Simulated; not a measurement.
Chalcopyrite AgInS2, treated with r²SCAN (PAW).

Run with plane-wave cutoff 560 eV, 8×8×8 k mesh, Fermi–Dirac smearing 0.01 eV, no spin polarisation, scalar-relativistic PAW data made under PBE.

Computed at the level's own relaxed cell.

Problem. Predict the band gap, equilibrium lattice constant a, lattice parameter c and bulk modulus B0.

Solution. 
- band gap = 0.82 eV (on the SCF k mesh)
- equilibrium lattice constant a = 5.896 Å
- lattice parameter c = 11.332 Å
- bulk modulus B0 = 59.1 GPa

Measured, for comparison: band gap 1.87 eV (temperature not stated, not corrected to a static lattice, direct or pseudo-direct at Γ; as tabulated in Ghosh et al. (2024), arXiv:2401.16805).

Note: the relaxation could not lower the start's symmetry, so the cell can be a saddle point above a distorted one; the bulk modulus is −V dP/dV from two relaxed cells at ±2 % in volume.

Spin–orbit coupling is not included.

Static lattice: no zero-point or thermal effects.
